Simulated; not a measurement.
**Ammonia (NH3): up Jacob's ladder to CCSD(T), part 1 of 2**

How much do the methods differ for ammonia (NH3)? The plan is to run it at one geometry with functionals of several rungs and with coupled cluster. The yardstick is the atomisation energy at the CCSD(T) limit.

Method: functionals in def2-TZVPP, the program's frozen cores in correlated methods; program: unnamed code, Gaussian basis.

Levels to be run: LDA (SPW92), PBE-D4, revPBE-D4, BLYP-D4, r2SCAN-D4, B97M-V, PBE0-D4, B3LYP-D4, r2SCANh-D4, r2SCAN0-D4, HSE06-D4, BHLYP-D4, CAM-B3LYP-D4, LC-ωPBE, ωB97X-V, ωB97M-V, B2PLYP, PBE-QIDH; CCSD(T)/def2-SVP; CCSD(T)/def2-TZVPP; CCSD(T)/def2-QZVPP; extrapolation to the limit; RPA on PBE.

**Experimental background.**

Active Thermochemical Tables 1.112 reports, for the gas of H3N at 298.15 K: enthalpy of formation -45.558 ± 0.03 kJ/mol.

The runs below are set against these values where they give the same quantity.

### Step 1. The geometry

The geometry comes from an earlier relaxation with PBE0-D4 in a triple-zeta def2 set; it is a stationary point.

SMILES `N`, 4 atoms, charge 0, spin multiplicity 1.

Atoms are counted from 1 here; the program's logs count them from 0.

Bond lengths: N1–H2 1.013 Å, N1–H3 1.013 Å, N1–H4 1.013 Å. Angles: H2–N1–H3 107.1°, H2–N1–H4 107.1°, H3–N1–H4 107.1°.

### Step 2. LDA

This LDA is Slater exchange with PW92 correlation.

Contents of in.yaml:

```yaml
crystal:
  periodic: [false, false, false]
  atoms:
    - {symbol: N, position_ang: [-0.069913, 0.249466, 0.110932]}
    - {symbol: H, position_ang: [0.490471, -0.301815, 0.749177]}
    - {symbol: H, position_ang: [-0.887479, -0.301945, -0.118911]}
    - {symbol: H, position_ang: [0.466922, 0.354284, -0.741198]}
basis:
  gaussian: {orbitals: def2-TZVPP}
hamiltonian: {xc: lda}
output: {orbitals: {seedname: orbitals}}
```

Command:

```console
$ dft run in.yaml --threads 2 --pin off --events-out ev --progress --plain --max-ram 32768MiB --backend cpu
```

What it wrote:

```text
Functional definition: SPW92
  name "SPW92"
  cite "Dirac, Proc. Camb. Phil. Soc. 26, 376 (1930) doi:10.1017/S0305004100016108"
  cite "Slater, Phys. Rev. 81, 385 (1951) doi:10.1103/PhysRev.81.385"
  cite "Perdew & Wang, Phys. Rev. B 45, 13244 (1992) doi:10.1103/PhysRevB.45.13244"
  exchange = slater_x
  correlation = pw_c
332 factors; their error is unknown
mean field evaluation 1: about -1517.9539 eV, gradient 6.9e1 eV
mean field evaluation 2: about -1496.9248 eV, gradient 1.1e2 eV
mean field evaluation 4: about -1526.5912 eV, gradient 8.8e-1 eV
mean field evaluation 8: about -1526.5894 eV, gradient 2.3e-2 eV
mean field -1526.58938267 eV, -56.1011250538 hartree, gradient 8.6e-5 eV, S^2 0.000000; 0 other end points of the search recorded, 0 dependent functions left out
reference -1526.58940207 eV, -56.1011257668 hartree; 5, 5 occupied and 68, 68 virtual orbitals, 332 factors
Total energy: -1526.58940207 eV, -56.1011257668 hartree
```

It took 0.36 s on 2 threads, shared host.

With the free atoms at this level, -1512.017 eV in sum, the atomisation energy is 1406.0 kJ/mol. HOMO -6.06 eV, LUMO 0.21 eV.

### Step 3. PBE-D4 (GGA)

in.yaml, as its differences from that of step 2:

```diff
@@ -9,3 +9,3 @@
   gaussian: {orbitals: def2-TZVPP}
-hamiltonian: {xc: lda}
-output: {orbitals: {seedname: orbitals}}
+hamiltonian: {xc: pbe, dispersion: d4}
+output: {forces: true, orbitals: {seedname: orbitals}}
```

Launched as before.

What it wrote, cut to the lines that bear on the results:

```text
Functional definition: PBE
  name "PBE"
  cite "Perdew, Burke & Ernzerhof, Phys. Rev. Lett. 77, 3865 (1996) doi:10.1103/PhysRevLett.77.3865"
  parent pbe
[...]
332 factors; their error is unknown
[...]
mean field -1537.73152931 eV, -56.5105913902 hartree, gradient 6.0e-5 eV, S^2 0.000000; 0 other end points of the search recorded, 0 dependent functions left out
[...]
reference -1537.73154966 eV, -56.5105921380 hartree; 5, 5 occupied and 68, 68 virtual orbitals, 332 factors
Total energy: -1537.74292763 eV, -56.5110102706 hartree
Atom 0 at    -0.069913     0.249466     0.110932 Å, force    -0.111926     0.400304     0.177775 eV/Å
Atom 1 at     0.490471    -0.301815     0.749177 Å, force     0.187843    -0.203948     0.194151 eV/Å
Atom 2 at    -0.887479    -0.301945    -0.118911 Å, force    -0.256178    -0.204002    -0.085668 eV/Å
Atom 3 at     0.466922     0.354284    -0.741198 Å, force     0.180261     0.007646    -0.286257 eV/Å
Dipole moment:     0.080919    -0.288752    -0.128396 e Å
```

Wall time 0.5 s (2 threads, shared host).

Atomisation energy: 1260.3 kJ/mol (free atoms -1524.681 eV, run apart). HOMO -5.96 eV, LUMO 0.23 eV.

### Step 4. revPBE-D4 (GGA)

in.yaml, as its differences from that of step 3:

```diff
@@ -9,3 +9,3 @@
   gaussian: {orbitals: def2-TZVPP}
-hamiltonian: {xc: pbe, dispersion: d4}
-output: {forces: true, orbitals: {seedname: orbitals}}
+hamiltonian: {xc: {name: revPBE}, dispersion: d4}
+output: {orbitals: {seedname: orbitals}}
```

Same command.

What it wrote:

```text
Functional definition: revPBE
  name "revPBE"
  cite "Zhang & Yang, Phys. Rev. Lett. 80, 890 (1998) doi:10.1103/PhysRevLett.80.890"
  cite "Perdew, Burke & Ernzerhof, Phys. Rev. Lett. 77, 3865 (1996) doi:10.1103/PhysRevLett.77.3865"
  parameter kappa = 1.245
  parameter beta = 0.06672455060314922
  exchange = pbe_x(kappa = kappa, mu = beta*pi^2/3)
  correlation = pbe_c(beta = beta)
332 factors; their error is unknown
mean field evaluation 1: about -1531.4716 eV, gradient 6.5e1 eV
mean field evaluation 2: about -1511.6194 eV, gradient 1.0e2 eV
mean field evaluation 4: about -1539.2815 eV, gradient 1.0e0 eV
mean field evaluation 8: about -1539.2799 eV, gradient 2.3e-2 eV
mean field -1539.27985854 eV, -56.5674914400 hartree, gradient 3.3e-5 eV, S^2 0.000000; 0 other end points of the search recorded, 0 dependent functions left out
reference -1539.27988373 eV, -56.5674923655 hartree; 5, 5 occupied and 68, 68 virtual orbitals, 332 factors
Total energy: -1539.33431728 eV, -56.5694927618 hartree
```

Run time: 0.41 s. Hardware: 2 threads, shared host.

With the free atoms at this level, -1526.561 eV in sum, the atomisation energy is 1232.4 kJ/mol. HOMO -5.92 eV, LUMO 0.23 eV.

### Step 5. BLYP-D4 (GGA)

in.yaml, as its differences from that of step 4:

```diff
@@ -9,3 +9,3 @@
   gaussian: {orbitals: def2-TZVPP}
-hamiltonian: {xc: {name: revPBE}, dispersion: d4}
+hamiltonian: {xc: {name: BLYP}, dispersion: d4}
 output: {orbitals: {seedname: orbitals}}
```

The command is unchanged.

What it wrote:

```text
Functional definition: BLYP
  name "BLYP"
  cite "Becke, Phys. Rev. A 38, 3098 (1988) doi:10.1103/PhysRevA.38.3098"
  cite "Lee, Yang & Parr, Phys. Rev. B 37, 785 (1988) doi:10.1103/PhysRevB.37.785"
  parameter beta = 0.0042
  parameter a = 0.04918
  parameter b = 0.132
  parameter c = 0.2533
  parameter d = 0.349
  exchange = b88_x(beta = beta)
  correlation = lyp_c(a = a, b = b, c = c, d = d)
332 factors; their error is unknown
mean field evaluation 1: about -1530.1329 eV, gradient 7.0e1 eV
mean field evaluation 2: about -1504.8982 eV, gradient 1.1e2 eV
mean field evaluation 4: about -1539.1090 eV, gradient 1.2e0 eV
mean field evaluation 8: about -1539.1079 eV, gradient 2.0e-2 eV
mean field -1539.10791756 eV, -56.5611727255 hartree, gradient 5.4e-5 eV, S^2 0.000000; 0 other end points of the search recorded, 0 dependent functions left out
reference -1539.10810313 eV, -56.5611795453 hartree; 5, 5 occupied and 68, 68 virtual orbitals, 332 factors
Total energy: -1539.13555253 eV, -56.5621882919 hartree
```

It took 0.51 s on 2 threads, shared host.

Atomisation energy: 1260.6 kJ/mol (free atoms -1526.070 eV, run apart). HOMO -5.87 eV, LUMO 0.11 eV.

### Step 6. r2SCAN-D4 (meta-GGA)

in.yaml, as its differences from that of step 5:

```diff
@@ -9,3 +9,3 @@
   gaussian: {orbitals: def2-TZVPP}
-hamiltonian: {xc: {name: BLYP}, dispersion: d4}
-output: {orbitals: {seedname: orbitals}}
+hamiltonian: {xc: r2scan, dispersion: d4}
+output: {forces: true, orbitals: {seedname: orbitals}}
```

Launched as before.

What it wrote, cut to the lines that bear on the results:

```text
Functional definition: r2SCAN
  name "r2SCAN"
  cite "Furness, Kaplan, Ning, Perdew & Sun, J. Phys. Chem. Lett. 11, 8208 (2020) doi:10.1021/acs.jpclett.0c02405"
  cite "Furness, Kaplan, Ning, Perdew & Sun, J. Phys. Chem. Lett. 11, 9248 (2020) doi:10.1021/acs.jpclett.0c03077"
  parent r2scan
[...]
332 factors; their error is unknown
[...]
mean field -1538.76470588 eV, -56.5485599291 hartree, gradient 3.6e-5 eV, S^2 0.000000; 0 other end points of the search recorded, 0 dependent functions left out
[...]
reference -1538.76471234 eV, -56.5485601663 hartree; 5, 5 occupied and 68, 68 virtual orbitals, 332 factors
Total energy: -1538.76742530 eV, -56.5486598658 hartree
Atom 0 at    -0.069913     0.249466     0.110932 Å, force    -0.028560     0.102856     0.045502 eV/Å
Atom 1 at     0.490471    -0.301815     0.749177 Å, force    -0.000430    -0.029690    -0.031819 eV/Å
Atom 2 at    -0.887479    -0.301945    -0.118911 Å, force     0.028914    -0.029694    -0.013431 eV/Å
Atom 3 at     0.466922     0.354284    -0.741198 Å, force     0.000077    -0.043472    -0.000252 eV/Å
Dipole moment:     0.082249    -0.293501    -0.130510 e Å
```

Run time: 0.96 s. Hardware: 2 threads, shared host.

Atomisation energy: 1228.4 kJ/mol (free atoms -1526.036 eV, run apart). HOMO -6.32 eV, LUMO 1.20 eV.

### Step 7. B97M-V (meta-GGA)

in.yaml, as its differences from that of step 6:

```diff
@@ -9,3 +9,3 @@
   gaussian: {orbitals: def2-TZVPP}
-hamiltonian: {xc: r2scan, dispersion: d4}
-output: {forces: true, orbitals: {seedname: orbitals}}
+hamiltonian: {xc: {name: B97M-V}}
+output: {orbitals: {seedname: orbitals}}
```

Launched as before.

What it wrote, cut to the lines that bear on the results:

```text
Functional definition: B97M-V
  name "B97M-V"
  cite "Mardirossian & Head-Gordon, J. Chem. Phys. 142, 074111 (2015) doi:10.1063/1.4907719"
  cite "Becke, J. Chem. Phys. 107, 8554 (1997) doi:10.1063/1.475007"
  cite "Vydrov & Van Voorhis, J. Chem. Phys. 133, 244103 (2010) doi:10.1063/1.3521275"
  # Of w^i u^j: cxij and so on, Table III.
[...]
  gx(w, u) = cx00 + cx01*u + cx02*u^2 + (cx10 + cx11*u)*w
  gss(w, u) = css00 + css02*u^2 + css10*w + (css32*w^3 + css42*w^4)*u^2
  gos(w, u) = cos00 + cos01*u + cos03*u^3 + cos10*w + cos32*w^3*u^2
[...]
      + integral(e_c_pw_mod_opposite_spin*gos(b97_w_opposite, b97_u_opposite)) + vv10(b, c)
332 factors; their error is unknown
[...]
mean field -1539.38744712 eV, -56.5714452475 hartree, gradient 4.5e-5 eV, S^2 0.000000; 0 other end points of the search recorded, 0 dependent functions left out
reference -1539.38747995 eV, -56.5714464537 hartree; 5, 5 occupied and 68, 68 virtual orbitals, 332 factors
Total energy: -1539.38747995 eV, -56.5714464537 hartree
```

It took 1.4 s on 2 threads, shared host.

Atomisation energy: 1240.1 kJ/mol (free atoms -1526.535 eV, run apart). HOMO -6.46 eV, LUMO 0.49 eV.

### Step 8. PBE0-D4 (hybrid)

in.yaml, as its differences from that of step 7:

```diff
@@ -9,3 +9,3 @@
   gaussian: {orbitals: def2-TZVPP}
-hamiltonian: {xc: {name: B97M-V}}
+hamiltonian: {xc: pbe0, dispersion: d4}
 output: {orbitals: {seedname: orbitals}}
```

Its log isn't repeated here (it stands with the study of this molecule's fields); it ends on a total energy of -1537.880975 eV.

With the free atoms at this level, -1525.115 eV in sum, the atomisation energy is 1231.8 kJ/mol. HOMO -7.58 eV, LUMO 1.03 eV.

### Step 9. B3LYP-D4 (hybrid)

B3LYP here takes the VWN-RPA correlation.

in.yaml, as its differences from that of step 8:

```diff
@@ -9,3 +9,3 @@
   gaussian: {orbitals: def2-TZVPP}
-hamiltonian: {xc: pbe0, dispersion: d4}
-output: {orbitals: {seedname: orbitals}}
+hamiltonian: {xc: {name: B3LYP}, dispersion: d4}
+output: {forces: true, orbitals: {seedname: orbitals}}
```

Same command.

What it wrote, cut to the lines that bear on the results:

```text
Functional definition: B3LYP
  name "B3LYP"
  cite "Stephens, Devlin, Chabalowski & Frisch, J. Phys. Chem. 98, 11623 (1994) doi:10.1021/j100096a001"
  cite "Becke, Phys. Rev. A 38, 3098 (1988) doi:10.1103/PhysRevA.38.3098"
  cite "Lee, Yang & Parr, Phys. Rev. B 37, 785 (1988) doi:10.1103/PhysRevB.37.785"
  cite "Vosko, Wilk & Nusair, Can. J. Phys. 58, 1200 (1980) doi:10.1139/p80-159"
[...]
332 factors; their error is unknown
[...]
mean field -1539.85469654 eV, -56.5886163469 hartree, gradient 2.0e-5 eV, S^2 0.000000; 0 other end points of the search recorded, 0 dependent functions left out
[...]
reference -1539.85483616 eV, -56.5886214776 hartree; 5, 5 occupied and 68, 68 virtual orbitals, 332 factors
Total energy: -1539.87289703 eV, -56.5892852024 hartree
Atom 0 at    -0.069913     0.249466     0.110932 Å, force    -0.006223     0.023147     0.010061 eV/Å
Atom 1 at     0.490471    -0.301815     0.749177 Å, force     0.011728    -0.012295     0.012986 eV/Å
Atom 2 at    -0.887479    -0.301945    -0.118911 Å, force    -0.016760    -0.012310    -0.005052 eV/Å
Atom 3 at     0.466922     0.354284    -0.741198 Å, force     0.011256     0.001457    -0.017996 eV/Å
Dipole moment:     0.082626    -0.294845    -0.131105 e Å
```

It took 0.61 s on 2 threads, shared host.

With the free atoms at this level, -1526.843 eV in sum, the atomisation energy is 1257.2 kJ/mol. HOMO -7.33 eV, LUMO 0.62 eV.

### Step 10. r2SCANh-D4 (hybrid)

in.yaml, as its differences from that of step 9:

```diff
@@ -9,3 +9,3 @@
   gaussian: {orbitals: def2-TZVPP}
-hamiltonian: {xc: {name: B3LYP}, dispersion: d4}
-output: {forces: true, orbitals: {seedname: orbitals}}
+hamiltonian: {xc: {name: r2SCANh}, dispersion: d4}
+output: {orbitals: {seedname: orbitals}}
```

The command is unchanged.

What it wrote:

```text
Functional definition: r2SCANh
  name "r2SCANh"
  cite "Bursch, Neugebauer, Ehlert & Grimme, J. Chem. Phys. 156, 134105 (2022) doi:10.1063/5.0086040"
  cite "Furness, Kaplan, Ning, Perdew & Sun, J. Phys. Chem. Lett. 11, 8208 (2020) doi:10.1021/acs.jpclett.0c02405"
  cite "Furness, Kaplan, Ning, Perdew & Sun, J. Phys. Chem. Lett. 11, 9248 (2020) doi:10.1021/acs.jpclett.0c03077"
  parent r2scan
  parameter a = 0.1
  parameter k0 = 0.174
  parameter k1 = 0.065
  parameter a1 = 4.9479
  exchange = (1 - a)*r2scan_x(k0 = k0, k1 = k1, a1 = a1) + a*exact_x
  correlation = r2scan_c
332 factors; their error is unknown
mean field evaluation 1: about -1532.7553 eV, gradient 5.7e1 eV
mean field evaluation 2: about -1527.0227 eV, gradient 7.4e1 eV
mean field evaluation 4: about -1538.6857 eV, gradient 3.7e-1 eV
mean field evaluation 8: about -1538.6846 eV, gradient 8.3e-4 eV
mean field -1538.68463247 eV, -56.5456172855 hartree, gradient 5.4e-5 eV, S^2 0.000000; 0 other end points of the search recorded, 0 dependent functions left out
reference -1538.68463838 eV, -56.5456175026 hartree; 5, 5 occupied and 68, 68 virtual orbitals, 332 factors
Total energy: -1538.68738941 eV, -56.5457186011 hartree
```

Run time: 0.86 s. Hardware: 2 threads, shared host.

Atomisation energy: 1220.5 kJ/mol (free atoms -1526.038 eV, run apart). HOMO -6.92 eV, LUMO 1.41 eV.

### Step 11. r2SCAN0-D4 (hybrid)

in.yaml, as its differences from that of step 10:

```diff
@@ -9,3 +9,3 @@
   gaussian: {orbitals: def2-TZVPP}
-hamiltonian: {xc: {name: r2SCANh}, dispersion: d4}
+hamiltonian: {xc: {name: r2SCAN0}, dispersion: d4}
 output: {orbitals: {seedname: orbitals}}
```

Same command.

What it wrote:

```text
Functional definition: r2SCAN0
  name "r2SCAN0"
  cite "Bursch, Neugebauer, Ehlert & Grimme, J. Chem. Phys. 156, 134105 (2022) doi:10.1063/5.0086040"
  cite "Furness, Kaplan, Ning, Perdew & Sun, J. Phys. Chem. Lett. 11, 8208 (2020) doi:10.1021/acs.jpclett.0c02405"
  cite "Furness, Kaplan, Ning, Perdew & Sun, J. Phys. Chem. Lett. 11, 9248 (2020) doi:10.1021/acs.jpclett.0c03077"
  parent r2scan
  parameter a = 0.25
  parameter k0 = 0.174
  parameter k1 = 0.065
  parameter a1 = 4.9479
  exchange = (1 - a)*r2scan_x(k0 = k0, k1 = k1, a1 = a1) + a*exact_x
  correlation = r2scan_c
332 factors; their error is unknown
mean field evaluation 1: about -1533.7308 eV, gradient 5.1e1 eV
mean field evaluation 2: about -1531.3713 eV, gradient 5.9e1 eV
mean field evaluation 4: about -1538.5668 eV, gradient 2.0e-1 eV
mean field evaluation 8: about -1538.5692 eV, gradient 1.0e-3 eV
mean field -1538.56924899 eV, -56.5413770208 hartree, gradient 4.3e-5 eV, S^2 0.000000; 0 other end points of the search recorded, 0 dependent functions left out
reference -1538.56925408 eV, -56.5413772078 hartree; 5, 5 occupied and 68, 68 virtual orbitals, 332 factors
Total energy: -1538.57225540 eV, -56.5414875044 hartree
```

Wall time 0.86 s (2 threads, shared host).

With the free atoms at this level, -1526.043 eV in sum, the atomisation energy is 1208.9 kJ/mol. HOMO -7.83 eV, LUMO 1.70 eV.

### Step 12. HSE06-D4 (hybrid)

HSE06 is the plane-wave form, built on full-range PBE exchange.

in.yaml, as its differences from that of step 11:

```diff
@@ -9,3 +9,3 @@
   gaussian: {orbitals: def2-TZVPP}
-hamiltonian: {xc: {name: r2SCAN0}, dispersion: d4}
+hamiltonian: {xc: hse06, dispersion: d4}
 output: {orbitals: {seedname: orbitals}}
```

Launched as before.

What it wrote, cut to the lines that bear on the results:

```text
Functional definition: HSE06
  name "HSE06"
  cite "Heyd, Scuseria & Ernzerhof, J. Chem. Phys. 118, 8207 (2003) doi:10.1063/1.1564060"
  cite "Krukau, Vydrov, Izmaylov & Scuseria, J. Chem. Phys. 125, 224106 (2006) doi:10.1063/1.2404663"
  cite "Heyd & Scuseria, J. Chem. Phys. 120, 7274 (2004) doi:10.1063/1.1668634"
  cite "Ernzerhof & Perdew, J. Chem. Phys. 109, 3313 (1998) doi:10.1063/1.476928"
  cite "Perdew, Burke & Ernzerhof, Phys. Rev. Lett. 77, 3865 (1996) doi:10.1103/PhysRevLett.77.3865"
  parent pbe
[...]
  # The whole range is PBE's own exchange, as in plane waves. The composition of these papers is wPBEh.
[...]
332 factors; their error is unknown
44 factors; integrals over basis functions are off by at most 1.2e-6 eV
[...]
mean field -1537.78445940 eV, -56.5125365351 hartree, gradient 8.4e-5 eV, S^2 0.000000; 0 other end points of the search recorded, 0 dependent functions left out
reference -1537.78448061 eV, -56.5125373146 hartree; 5, 5 occupied and 68, 68 virtual orbitals, 332 factors
Total energy: -1537.79268255 eV, -56.5128387304 hartree
```

Run time: 0.71 s. Hardware: 2 threads, shared host.

Atomisation energy: 1232.9 kJ/mol (free atoms -1525.014 eV, run apart). HOMO -7.17 eV, LUMO 0.67 eV.

### Step 13. BHLYP-D4 (hybrid)

in.yaml, as its differences from that of step 12:

```diff
@@ -9,3 +9,3 @@
   gaussian: {orbitals: def2-TZVPP}
-hamiltonian: {xc: hse06, dispersion: d4}
+hamiltonian: {xc: {name: BHLYP}, dispersion: d4}
 output: {orbitals: {seedname: orbitals}}
```

Same command.

What it wrote:

```text
Functional definition: BHLYP
  name "BHLYP"
  cite "Becke, J. Chem. Phys. 98, 1372 (1993) doi:10.1063/1.464304"
  cite "Becke, Phys. Rev. A 38, 3098 (1988) doi:10.1103/PhysRevA.38.3098"
  cite "Lee, Yang & Parr, Phys. Rev. B 37, 785 (1988) doi:10.1103/PhysRevB.37.785"
  parameter a = 0.5
  exchange = (1 - a)*b88_x + a*exact_x
  correlation = lyp_c
346 factors; their error is unknown
mean field evaluation 1: about -1534.7845 eV, gradient 4.6e1 eV
mean field evaluation 2: about -1534.4135 eV, gradient 4.7e1 eV
mean field evaluation 4: about -1538.7270 eV, gradient 1.3e-1 eV
mean field evaluation 8: about -1538.7356 eV, gradient 1.7e-2 eV
mean field -1538.73562520 eV, -56.5474912338 hartree, gradient 7.6e-5 eV, S^2 0.000000; 0 other end points of the search recorded, 0 dependent functions left out
reference -1538.73572185 eV, -56.5474947854 hartree; 5, 5 occupied and 68, 68 virtual orbitals, 346 factors
Total energy: -1538.74642203 eV, -56.5478880097 hartree
```

It took 0.61 s on 2 threads, shared host.

With the free atoms at this level, -1526.191 eV in sum, the atomisation energy is 1211.4 kJ/mol. HOMO -9.13 eV, LUMO 1.54 eV.

### Step 14. CAM-B3LYP-D4 (range-separated)

in.yaml, as its differences from that of step 13:

```diff
@@ -9,3 +9,3 @@
   gaussian: {orbitals: def2-TZVPP}
-hamiltonian: {xc: {name: BHLYP}, dispersion: d4}
+hamiltonian: {xc: {name: CAM-B3LYP}, dispersion: d4}
 output: {orbitals: {seedname: orbitals}}
```

The command is unchanged.

What it wrote, cut to the lines that bear on the results:

```text
Functional definition: CAM-B3LYP
  name "CAM-B3LYP"
  cite "Yanai, Tew & Handy, Chem. Phys. Lett. 393, 51 (2004) doi:10.1016/j.cplett.2004.06.011"
  cite "Iikura, Tsuneda, Yanai & Hirao, J. Chem. Phys. 115, 3540 (2001) doi:10.1063/1.1383587"
  cite "Becke, Phys. Rev. A 38, 3098 (1988) doi:10.1103/PhysRevA.38.3098"
  cite "Lee, Yang & Parr, Phys. Rev. B 37, 785 (1988) doi:10.1103/PhysRevB.37.785"
  cite "Vosko, Wilk & Nusair, Can. J. Phys. 58, 1200 (1980) doi:10.1139/p80-159"
[...]
  # Exact exchange under (alpha + beta erf(omega r))/r, Becke's under what is left of 1/r.
[...]
332 factors; their error is unknown
102 factors; integrals over basis functions are off by at most 1.2e-5 eV
[...]
mean field -1539.00931756 eV, -56.5575492424 hartree, gradient 6.3e-5 eV, S^2 0.000000; 0 other end points of the search recorded, 0 dependent functions left out
reference -1539.00938565 eV, -56.5575517446 hartree; 5, 5 occupied and 68, 68 virtual orbitals, 332 factors
Total energy: -1539.01811052 eV, -56.5578723778 hartree
```

Run time: 0.66 s. Hardware: 2 threads, shared host.

Atomisation energy: 1257.1 kJ/mol (free atoms -1525.989 eV, run apart). HOMO -9.11 eV, LUMO 1.71 eV.

### Step 15. LC-ωPBE (range-separated)

in.yaml, as its differences from that of step 14:

```diff
@@ -9,3 +9,3 @@
   gaussian: {orbitals: def2-TZVPP}
-hamiltonian: {xc: {name: CAM-B3LYP}, dispersion: d4}
+hamiltonian: {xc: {name: LC-wPBE}}
 output: {orbitals: {seedname: orbitals}}
```

Same command.

What it wrote:

```text
Functional definition: LC-wPBE
  name "LC-wPBE"
  cite "Vydrov & Scuseria, J. Chem. Phys. 125, 234109 (2006) doi:10.1063/1.2409292"
  cite "Heyd & Scuseria, J. Chem. Phys. 120, 7274 (2004) doi:10.1063/1.1668634"
  cite "Ernzerhof & Perdew, J. Chem. Phys. 109, 3313 (1998) doi:10.1063/1.476928"
  cite "Perdew, Burke & Ernzerhof, Phys. Rev. Lett. 77, 3865 (1996) doi:10.1103/PhysRevLett.77.3865"
  parent pbe
  parameter omega = 0.4/bohr
  exchange = pbe_x_sr(omega) + exact_x_lr(omega)
  correlation = pbe_c
332 factors; their error is unknown
117 factors; integrals over basis functions are off by at most 1.6e-5 eV
mean field evaluation 1: about -1535.5019 eV, gradient 4.4e1 eV
mean field evaluation 2: about -1536.2978 eV, gradient 3.8e1 eV
mean field evaluation 4: about -1538.9164 eV, gradient 2.3e-1 eV
mean field evaluation 8: about -1538.9118 eV, gradient 2.1e-2 eV
mean field -1538.91178702 eV, -56.5539650612 hartree, gradient 1.2e-5 eV, S^2 0.000000; 0 other end points of the search recorded, 0 dependent functions left out
reference -1538.91178703 eV, -56.5539650613 hartree; 5, 5 occupied and 68, 68 virtual orbitals, 332 factors
Total energy: -1538.91178703 eV, -56.5539650613 hartree
```

Wall time 0.57 s (2 threads, shared host).

Atomisation energy: 1230.5 kJ/mol (free atoms -1526.159 eV, run apart). HOMO -10.58 eV, LUMO 3.04 eV.

(Continued in part 2 of 2.)

Hardware for the timed runs behind this: 2 threads of AMD EPYC 7R13. The machines were shared, and the program was a development build.
